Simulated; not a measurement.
# B2+ (doublet): one geometry, many settings at distance B1–B2 = 3.796 Å

What do other methods and options give for B2+ (doublet) at this geometry, and how long do they take?

Program: an electronic-structure code, Gaussian basis. Level of theory: the settings change from run to run. These are calculated values, not measurements.

16 further runs of the same task are left out: 13 that didn't finish, 3 set aside as unsound or not needed. Runs told in other sessions of the task aren't counted.

## Step 1: The system

The geometry derives from a PBE0/def2-TZVP stationary point (not a proven minimum). One bond is set to the value named and the two fragments are kept rigid.

2 atoms, charge 1, spin multiplicity 2.

Atoms are counted from 1 here; the program's logs count them from 0.

No contacts short enough for the rule that draws bonds.

## Step 2: NEVPT4(SD)(1,3)/def2-SVP

in.yaml reads:

```yaml
crystal:
  periodic: [false, false, false]
  atoms:
    - {symbol: B, position_ang: [0.000000, 0.000000, 0.000000]}
    - {symbol: B, position_ang: [0.000000, 0.000000, 3.796000]}
basis:
  gaussian: {orbitals: def2-SVP, fitting: {mean_field: def2-universal-jkfit}}
total_charge: 1
magnetization: {spin_polarized: false, initial_magnetization: 1}
hamiltonian: {pseudopotentials: {relativity: scalar}}
correlation: {method: fic_nevpt4_sd, electrons: outside_noble_gas, active_space: {window: {electrons: 1, orbitals: 3}}}
```

Launch:

```bash
dft run in.yaml --threads 1 --pin off --events-out ev --progress --plain --max-ram 2393MiB
```

Log:

```text
Functional definition: HF
  name "HF"
  cite "Fock, Z. Phys. 61, 126 (1930) doi:10.1007/BF01340294"
  parent pbe
  exchange = exact_x
  correlation = 0
150 factors; integrals over basis functions are off by at most 3.5e-2 eV
mean field evaluation 1: about -1326.0360 eV, gradient 2.0e0 eV
mean field evaluation 2: about -1326.0800 eV, gradient 4.1e-1 eV
mean field evaluation 4: about -1326.0816 eV, gradient 1.1e-4 eV
mean field evaluation 8: about -1325.4007 eV, gradient 9.8e-5 eV
mean field evaluation 16: about -1325.4596 eV, gradient 4.0e-1 eV
mean field evaluation 32: about -1325.1923 eV, gradient 5.7e-1 eV
mean field evaluation 64: about -1325.5501 eV, gradient 4.7e0 eV
mean field -1326.08161020 eV, -48.7326003245 hartree, gradient 1.1e-6 eV, S^2 0.750000; 17 other end points of the search recorded, 0 dependent functions left out
reference -1326.08161020 eV, -48.7326003245 hartree; 5, 4 occupied and 23, 24 virtual orbitals, 150 factors
state -1326.08161020 eV, -48.7326003245 hartree
state -1326.08161020 eV, -48.7326003245 hartree; corrected -1329.31043777 eV, -48.8512575490 hartree
WARN: 2 active orbitals are nearly empty or full. The corrections depend on them more than the energy does, and are more stable in an active space without them
Total energy: -1329.31043777 eV, -48.8512575490 hartree
Relativity: scalar
```

Wall time 0.48 s (1 thread of Arm Neoverse V1, shared host).

From the report: 1 determinant; active occupations 1.00, 0.00, 0.00. The report marks this result as in doubt.

## Step 3: CASSCF(3,2)/cc-pVDZ

in.yaml reads:

```yaml
crystal:
  periodic: [false, false, false]
  atoms:
    - {symbol: B, position_ang: [0.000000, 0.000000, 0.000000]}
    - {symbol: B, position_ang: [0.000000, 0.000000, 3.796000]}
basis:
  gaussian: {orbitals: cc-pVDZ}
total_charge: 1
magnetization: {spin_polarized: false, initial_magnetization: 1}
correlation: {active_space: {window: {electrons: 3, orbitals: 2}}}
scf: {lower_state_search: off}
```

Launched as before.

Log:

```text
Functional definition: HF
  name "HF"
  cite "Fock, Z. Phys. 61, 126 (1930) doi:10.1007/BF01340294"
  parent pbe
  exchange = exact_x
  correlation = 0
these checks for a lower state are left out or cut short: stability, starts, cluster_reference, orbital_swaps, neighbouring_geometries, increment
266 factors; integrals over basis functions are off by at most 3.5e-4 eV
mean field evaluation 1: about -1327.3860 eV, gradient 1.9e0 eV
mean field evaluation 2: about -1327.3861 eV, gradient 1.9e0 eV
mean field evaluation 4: about -1327.4287 eV, gradient 1.3e-1 eV
mean field evaluation 8: about -1327.4289 eV, gradient 1.7e-5 eV
mean field -1327.42885237 eV, -48.7821105609 hartree, gradient 1.1e-6 eV, S^2 0.750000; 0 other end points of the search recorded, 0 dependent functions left out
reference -1327.42885237 eV, -48.7821105609 hartree; 5, 4 occupied and 23, 24 virtual orbitals, 266 factors
state -1327.42885237 eV, -48.7821105609 hartree
Total energy: -1327.42885237 eV, -48.7821105609 hartree
Checks for a lower state left out: stability, starts, cluster_reference, orbital_swaps, neighbouring_geometries, increment
```

Run time: 0.09 s. Hardware: 1 thread of Arm Neoverse V1, shared host.

From the report: 2 determinants; active occupations 2.00, 1.00. With so small a space the active step adds no correlation: the energy is the mean field's.

## Step 4: MRCISD+Q(3,2)/def2-mTZVP

in.yaml reads:

```yaml
crystal:
  periodic: [false, false, false]
  atoms:
    - {symbol: B, position_ang: [0.000000, 0.000000, 0.000000]}
    - {symbol: B, position_ang: [0.000000, 0.000000, 3.796000]}
basis:
  gaussian: {orbitals: def2-mTZVP}
total_charge: 1
magnetization: {spin_polarized: false, initial_magnetization: 1}
correlation: {method: fic_mrcisd_q, electrons: outside_noble_gas, active_space: {window: {electrons: 3, orbitals: 2}}}
accuracy: high
```

Launched as before.

Log:

```text
Functional definition: HF
  name "HF"
  cite "Fock, Z. Phys. 61, 126 (1930) doi:10.1007/BF01340294"
  parent pbe
  exchange = exact_x
  correlation = 0
662 factors; integrals over basis functions are off by at most 7.5e-9 eV
mean field evaluation 1: about -1327.4480 eV, gradient 1.7e0 eV
mean field evaluation 2: about -1327.4482 eV, gradient 1.7e0 eV
mean field evaluation 4: about -1327.4918 eV, gradient 1.2e-1 eV
mean field evaluation 8: about -1327.4918 eV, gradient 5.7e-9 eV
mean field evaluation 16: about -1326.8240 eV, gradient 4.3e-4 eV
mean field evaluation 32: about -1326.8824 eV, gradient 4.1e-1 eV
mean field evaluation 64: about -1326.9782 eV, gradient 3.3e-2 eV
mean field evaluation 96: about -1327.4852 eV, gradient 1.4e-1 eV
mean field evaluation 128: about -1326.5247 eV, gradient 2.5e-1 eV
mean field -1327.49181429 eV, -48.7844243687 hartree, gradient 9.7e-9 eV, S^2 0.750000; 17 other end points of the search recorded, 0 dependent functions left out
reference -1327.49181429 eV, -48.7844243687 hartree; 5, 4 occupied and 33, 34 virtual orbitals, 662 factors
state -1327.49181429 eV, -48.7844243687 hartree
contracted CI cycle   1: correlation 0.00000000 eV, 0.0000000000 hartree, residual 1.06e1 eV
contracted CI cycle   2: correlation -2.86940158 eV, -0.1054485631 hartree, residual 3.70e0 eV
contracted CI cycle   3: correlation -3.12703131 eV, -0.1149162812 hartree, residual 1.26e0 eV
contracted CI cycle   4: correlation -3.15575556 eV, -0.1159718778 hartree, residual 3.84e-1 eV
contracted CI cycle   5: correlation -3.15856813 eV, -0.1160752377 hartree, residual 1.39e-1 eV
contracted CI cycle   6: correlation -3.15891718 eV, -0.1160880653 hartree, residual 4.32e-2 eV
contracted CI cycle   7: correlation -3.15896283 eV, -0.1160897429 hartree, residual 1.84e-2 eV
contracted CI cycle   8: correlation -3.15896966 eV, -0.1160899939 hartree, residual 8.02e-3 eV
contracted CI cycle   9: correlation -3.15897105 eV, -0.1160900447 hartree, residual 3.04e-3 eV
contracted CI cycle  10: correlation -3.15897124 eV, -0.1160900518 hartree, residual 1.24e-3 eV
contracted CI cycle  11: correlation -3.15897126 eV, -0.1160900524 hartree, residual 2.84e-4 eV
contracted CI cycle  12: correlation -3.15897126 eV, -0.1160900525 hartree, residual 1.32e-4 eV
contracted CI cycle  13: correlation -3.15897126 eV, -0.1160900525 hartree, residual 7.05e-5 eV
contracted CI cycle  14: correlation -3.15897126 eV, -0.1160900525 hartree, residual 2.14e-5 eV
contracted CI cycle  15: correlation -3.15897126 eV, -0.1160900525 hartree, residual 1.07e-5 eV
contracted CI cycle  16: correlation -3.15897126 eV, -0.1160900525 hartree, residual 4.40e-6 eV
contracted CI cycle  17: correlation -3.15897126 eV, -0.1160900525 hartree, residual 1.89e-6 eV
contracted CI cycle  18: correlation -3.15897126 eV, -0.1160900525 hartree, residual 9.06e-7 eV
state -1327.49181429 eV, -48.7844243687 hartree; corrected -1331.09897874 eV, -48.9169852175 hartree
WARN: 1 active orbitals are nearly empty or full. The corrections depend on them more than the energy does, and are more stable in an active space without them
Total energy: -1331.09897874 eV, -48.9169852175 hartree
```

Run time: 1.4 s. Hardware: 1 thread of Arm Neoverse V1, shared host.

From the report: 1 determinant; active occupations 2.00, 1.00. The report marks this result as in doubt.

## Step 5: CCSDT on ROHF/6-31G*

in.yaml reads:

```yaml
crystal:
  periodic: [false, false, false]
  atoms:
    - {symbol: B, position_ang: [0.000000, 0.000000, 0.000000]}
    - {symbol: B, position_ang: [0.000000, 0.000000, 3.796000]}
basis:
  gaussian: {orbitals: "6-31G*"}
total_charge: 1
magnetization: {spin_polarized: false, initial_magnetization: 1}
correlation: {method: ccsdt, electrons: outside_noble_gas}
accuracy: high
output: {forces: true}
```

Launched as before.

Log:

```text
Functional definition: HF
  name "HF"
  cite "Fock, Z. Phys. 61, 126 (1930) doi:10.1007/BF01340294"
  parent pbe
  exchange = exact_x
  correlation = 0
495 factors; integrals over basis functions are off by at most 2.8e-9 eV
mean field evaluation 1: about -1327.1970 eV, gradient 2.2e0 eV
mean field evaluation 2: about -1327.1971 eV, gradient 2.2e0 eV
mean field evaluation 4: about -1327.2391 eV, gradient 1.1e-1 eV
mean field evaluation 8: about -1327.2392 eV, gradient 4.0e-5 eV
mean field evaluation 16: about -1327.2391 eV, gradient 1.1e-1 eV
mean field evaluation 32: about -1326.2844 eV, gradient 1.6e-6 eV
mean field evaluation 64: about -1326.6806 eV, gradient 2.4e-2 eV
mean field evaluation 96: about -1327.1467 eV, gradient 1.3e0 eV
mean field evaluation 128: about -1326.2844 eV, gradient 4.6e-2 eV
mean field evaluation 160: about -1326.5307 eV, gradient 4.6e-2 eV
mean field evaluation 192: about -1327.2398 eV, gradient 1.9e-1 eV
mean field evaluation 224: about -1325.9324 eV, gradient 2.1e-4 eV
mean field evaluation 256: about -1325.9342 eV, gradient 1.7e-1 eV
mean field -1327.23917779 eV, -48.7751401489 hartree, gradient 1.2e-8 eV, S^2 0.750000; 18 other end points of the search recorded, 0 dependent functions left out
mean field evaluation 288: about -1327.1629 eV, gradient 1.3e0 eV
mean field evaluation 320: about -1327.3516 eV, gradient 4.5e-1 eV
mean field evaluation 352: about -1326.5767 eV, gradient 1.1e0 eV
determinant -1327.23917779 eV, -48.7751401489 hartree, with singles and doubles -1330.62982495 eV, -48.8997441336 hartree
determinant -1326.53068808 eV, -48.7491036322 hartree, with singles and doubles -1329.96549714 eV, -48.8753305368 hartree
determinant -1326.28438108 eV, -48.7400520167 hartree, with singles and doubles -1329.74462425 eV, -48.8672136080 hartree
determinant -1325.93244802 eV, -48.7271187153 hartree, with singles and doubles -1329.42991197 eV, -48.8556481449 hartree
2 core orbitals not correlated: weight in the atoms' cores, before any rotation towards them, 1.000 or more for the frozen orbitals, at most 0.000 for the correlated occupied ones
reference -1327.23917779 eV, -48.7751401489 hartree; 3, 2 occupied and 25, 26 virtual orbitals, 495 factors
second order -2.12624573 eV of doubles, -0.03997637 eV of singles
cycle   1  -2.40655947 eV  change   -7.4e-1 eV  update   9.1e-2
cycle   2  -2.80241949 eV  change   -4.0e-1 eV  update   5.7e-2
cycle   3  -3.44311432 eV  change   -6.4e-1 eV  update   3.7e-2
cycle   4  -3.43718626 eV  change    5.9e-3 eV  update   5.4e-3
cycle   5  -3.46460291 eV  change   -2.7e-2 eV  update   2.1e-3
cycle   6  -3.44025243 eV  change    2.4e-2 eV  update   1.2e-3
cycle   7  -3.45122307 eV  change   -1.1e-2 eV  update   8.4e-4
cycle   8  -3.45307176 eV  change   -1.8e-3 eV  update   2.6e-4
cycle   9  -3.45112533 eV  change    1.9e-3 eV  update   1.5e-4
cycle  10  -3.45184430 eV  change   -7.2e-4 eV  update   8.2e-5
cycle  11  -3.45199266 eV  change   -1.5e-4 eV  update   2.9e-5
cycle  12  -3.45199753 eV  change   -4.9e-6 eV  update   1.6e-5
cycle  13  -3.45198611 eV  change    1.1e-5 eV  update   8.8e-6
cycle  14  -3.45198286 eV  change    3.2e-6 eV  update   3.9e-6
cycle  15  -3.45198453 eV  change   -1.7e-6 eV  update   1.9e-6
cycle  16  -3.45198347 eV  change    1.1e-6 eV  update   8.2e-7
cycle  17  -3.45198313 eV  change    3.4e-7 eV  update   5.1e-7
cycle  18  -3.45198288 eV  change    2.4e-7 eV  update   2.5e-7
cycle  19  -3.45198295 eV  change   -6.4e-8 eV  update   1.5e-7
cycle  20  -3.45198302 eV  change   -7.6e-8 eV  update   1.1e-7
cycle  21  -3.45198304 eV  change   -1.6e-8 eV  update   6.4e-8
cycle  22  -3.45198301 eV  change    2.5e-8 eV  update   3.9e-8
cycle  23  -3.45198300 eV  change    1.4e-8 eV  update   3.4e-8
cycle  24  -3.45198298 eV  change    1.6e-8 eV  update   2.2e-8
cycle  25  -3.45198296 eV  change    2.2e-8 eV  update   1.2e-8
cycle  26  -3.45198296 eV  change    3.7e-9 eV  update   5.8e-9
cycle  27  -3.45198296 eV  change   -2.1e-9 eV  update   3.3e-9
cycle  28  -3.45198296 eV  change   -3.4e-9 eV  update   1.9e-9
cycle  29  -3.45198297 eV  change   -2.1e-9 eV  update   1.1e-9
cycle  30  -3.45198297 eV  change  -5.0e-10 eV  update  6.5e-10
cycle  31  -3.45198297 eV  change   1.9e-10 eV  update  4.3e-10
cycle  32  -3.45198297 eV  change   3.0e-10 eV  update  3.0e-10
cycle  33  -3.45198297 eV  change   1.9e-10 eV  update  2.0e-10
WARN: these amplitudes may be one of several solutions (largest doubles amplitude 0.08, level shift 6.58 eV)
the calculation of the forces begins
Total energy: -1330.69116076 eV, -48.9019981831 hartree
Atom 0 at     0.000000     0.000000     0.000000 Å, force     0.000000    -0.000000     0.707989 eV/Å
Atom 1 at     0.000000     0.000000     3.796000 Å, force    -0.000000     0.000000    -0.707989 eV/Å
Dipole moment:     0.000000    -0.000000     0.000000 e Å
```

It took 12 s on 1 thread of Arm Neoverse V1, shared host.

From the report: correlation -3.4520 eV; T1 0.022; largest double amplitude 0.08. The report flags that the cluster equations may have other roots.

## Step 6: BCCD/cc-pVTZ

in.yaml reads:

```yaml
crystal:
  periodic: [false, false, false]
  atoms:
    - {symbol: B, position_ang: [0.000000, 0.000000, 0.000000]}
    - {symbol: B, position_ang: [0.000000, 0.000000, 3.796000]}
basis:
  gaussian: {orbitals: cc-pVTZ}
total_charge: 1
magnetization: {spin_polarized: true, initial_magnetization: 1}
hamiltonian: {xc: {name: PBE}}
correlation: {method: bccd, electrons: outside_noble_gas}
accuracy: high
output: {forces: true}
```

Same command.

Log:

```text
Functional definition: PBE
  name "PBE"
  cite "Perdew, Burke & Ernzerhof, Phys. Rev. Lett. 77, 3865 (1996) doi:10.1103/PhysRevLett.77.3865"
  parent pbe
  parameter kappa = 0.804
  parameter beta = 0.06672455060314922
  exchange = pbe_x(kappa = kappa, mu = beta*pi^2/3)
  correlation = pbe_c(beta = beta)
748 factors; integrals over basis functions are off by at most 2.6e-9 eV
mean field evaluation 1: about -1332.3323 eV, gradient 4.8e0 eV
mean field evaluation 2: about -1332.3288 eV, gradient 4.9e0 eV
mean field evaluation 4: about -1332.5275 eV, gradient 5.7e-1 eV
mean field evaluation 8: about -1332.5314 eV, gradient 8.6e-3 eV
mean field evaluation 16: about -1332.5314 eV, gradient 1.2e-6 eV
mean field evaluation 32: about -1332.1445 eV, gradient 1.9e-8 eV
mean field evaluation 64: about -1331.9958 eV, gradient 3.5e-1 eV
mean field evaluation 96: about -1331.9396 eV, gradient 7.2e-1 eV
mean field evaluation 128: about -1332.4872 eV, gradient 1.4e0 eV
mean field evaluation 160: about -1332.1435 eV, gradient 8.3e-2 eV
mean field -1332.53135975 eV, -48.9696242486 hartree, gradient 5.9e-9 eV, S^2 0.753685; 17 other end points of the search recorded, 0 dependent functions left out
2 core orbitals not correlated: weight in the atoms' cores, before any rotation towards them, 1.000 or more for the frozen orbitals, at most 0.000 for the correlated occupied ones
reference -1327.31190176 eV, -48.7778127053 hartree; 3, 2 occupied and 55, 56 virtual orbitals, 748 factors
second order -2.47822528 eV of doubles, -0.17288942 eV of singles
cycle   1  -2.78618266 eV  change   -8.3e-1 eV  update   9.4e-2
cycle   2  -3.18649631 eV  change   -4.0e-1 eV  update   5.7e-2
cycle   3  -3.78234905 eV  change   -6.0e-1 eV  update   3.7e-2
cycle   4  -3.79472046 eV  change   -1.2e-2 eV  update   7.9e-3
cycle   5  -3.82826789 eV  change   -3.4e-2 eV  update   2.7e-3
cycle   6  -3.81047481 eV  change    1.8e-2 eV  update   1.5e-3
cycle   7  -3.81723290 eV  change   -6.8e-3 eV  update   7.6e-4
cycle   8  -3.81510985 eV  change    2.1e-3 eV  update   3.6e-4
cycle   9  -3.81496817 eV  change    1.4e-4 eV  update   1.4e-4
cycle  10  -3.81513243 eV  change   -1.6e-4 eV  update   5.4e-5
cycle  11  -3.81486973 eV  change    2.6e-4 eV  update   3.0e-5
cycle  12  -3.81490728 eV  change   -3.8e-5 eV  update   1.2e-5
cycle  13  -3.81491226 eV  change   -5.0e-6 eV  update   6.5e-6
cycle  14  -3.81490862 eV  change    3.6e-6 eV  update   2.4e-6
cycle  15  -3.81490830 eV  change    3.2e-7 eV  update   9.9e-7
cycle  16  -3.81491003 eV  change   -1.7e-6 eV  update   4.0e-7
cycle  17  -3.81491013 eV  change   -1.0e-7 eV  update   1.8e-7
cycle  18  -3.81490993 eV  change    2.0e-7 eV  update   9.2e-8
cycle  19  -3.81490988 eV  change    5.0e-8 eV  update   4.7e-8
cycle  20  -3.81490964 eV  change    2.4e-7 eV  update   7.5e-8
cycle  21  -3.81490934 eV  change    2.9e-7 eV  update   4.6e-8
cycle  22  -3.81490931 eV  change    2.9e-8 eV  update   1.8e-8
cycle  23  -3.81490934 eV  change   -2.3e-8 eV  update   9.1e-9
cycle  24  -3.81490934 eV  change   -4.6e-9 eV  update   4.1e-9
cycle  25  -3.81490934 eV  change   4.7e-10 eV  update   2.0e-9
cycle  26  -3.81490934 eV  change   4.6e-10 eV  update  9.7e-10
cycle  27  -3.81490934 eV  change   9.7e-10 eV  update  4.8e-10
cycle  28  -3.81490934 eV  change   1.4e-10 eV  update  2.6e-10
cycle  29  -3.81490934 eV  change  -1.7e-10 eV  update  1.9e-10
WARN: these amplitudes may be one of several solutions (largest doubles amplitude 0.07, level shift 7.69 eV)
the calculation of the forces begins
Total energy: -1331.12681110 eV, -48.9180080377 hartree
Atom 0 at     0.000000     0.000000     0.000000 Å, force    -0.000000    -0.000000     0.622567 eV/Å
Atom 1 at     0.000000     0.000000     3.796000 Å, force    -0.000000    -0.000000    -0.622567 eV/Å
Dipole moment:     0.000000     0.000000     0.000000 e Å
```

Run time: 25 s. Hardware: 1 thread of Arm Neoverse V1, shared host; peak memory 0.47 GiB.

From the report: ⟨S²⟩ of the determinant 0.754 (pure doublet: 0.75); correlation -3.8149 eV; largest double amplitude 0.07. The report flags that the cluster equations may have other roots.

## Step 7: All runs side by side

Where basis and cores are those of an earlier FCI/cc-pVTZ run (-1331.2944 eV), and the records show the same count of frozen orbitals and kind of state, the miss against it is given; a blank cell means that this couldn't be shown. † marks a result that the program doubts.

```csv
level,correlated,functions,energy (eV),from FCI (meV),time
"NEVPT4(SD)(1,3)/def2-SVP (relativity set) †",outside noble gas,28,-1329.3104,,0.48 s
"CASSCF(3,2)/cc-pVDZ",,28,-1327.4289,,0.09 s
"MRCISD+Q(3,2)/def2-mTZVP †",outside noble gas,38,-1331.0990,,1.4 s
CCSDT on ROHF/6-31G* †,outside noble gas,30,-1330.6912,,12 s
BCCD/cc-pVTZ (on PBE orbitals) †,outside noble gas,60,-1331.1268,167.6,25 s
```

## Step 8: Summary of results

| quantity | value |
| --- | --- |
| runs | 5 |
| quickest | CASSCF(3,2)/cc-pVDZ, 0.09 s |
| slowest | BCCD/cc-pVTZ (on PBE orbitals) †, 25 s |

In words: Total energies in different bases, with other cores or another treatment of relativity can't be set against each other. BCCD/cc-pVTZ (on PBE orbitals) † took 273 times as long as CASSCF(3,2)/cc-pVDZ; the jobs differ in more than the method. Cores frozen from Kohn-Sham orbitals shift the total energy.
